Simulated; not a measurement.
With plane-wave PAW r²SCAN, CuCl in the zinc blende structure (F-43m) relaxes to a = 5.357 Å. Cu has 4 nearest neighbours from 2.32 Å (tetrahedral); Cl has 4 nearest neighbours from 2.32 Å (tetrahedral). Its formation energy from the elements is -0.50 eV/atom, with no fitted shifts.

It is gapped at this level: 0.97 eV (direct). The valence maximum lies at Γ and the conduction minimum at Γ. The screened hybrid HSE06 puts the gap at 2.41 eV. The electron mass is 0.27 mₑ (isotropic).

An equation-of-state fit gives a bulk modulus of 56.8 GPa. The relaxed-ion elastic constants in GPa are C11 = 64.0, C12 = 53.3, C44 = 13.3. The elastic constants imply a Debye temperature near 186 K. Perturbation theory gives ε∞ = 4.50. Letting the ions move raises it to ε0 = 6.95. Born charges are Cu +1.03, Cl -1.03 e. The phonon dispersion is stable (no imaginary branch). Without the LO–TO term the highest mode at Γ lies at 156 cm⁻¹. Bader charges are Cu +0.65, Cl -0.65 e.

Measured, for comparison: gap (eV) 3.39 [0 K or low temperature; 2 K; as given in arXiv:1206.3780] against 0.97; HSE06 2.41; a (Å) 5.409 [0 K or low temperature; extrapolated to low temperature; as given in arXiv:1206.3780] against 5.357; B₀ (GPa) 38.1 [temperature not stated; as given in Abhijith M. Gopakumar, M. K. Gupta, R. Mittal et al., Physical Chemistry Chemical Physics (2017), arXiv:1612.07068] against 56.8. The calculation is for a static lattice.

The r²SCAN relaxation kept the symmetry of its start. No spin polarisation was allowed. The references are the lowest solids computed at this level, not always the standard phases (solids in place of the gases).

Potentials: the later of the program's two PAW sets.
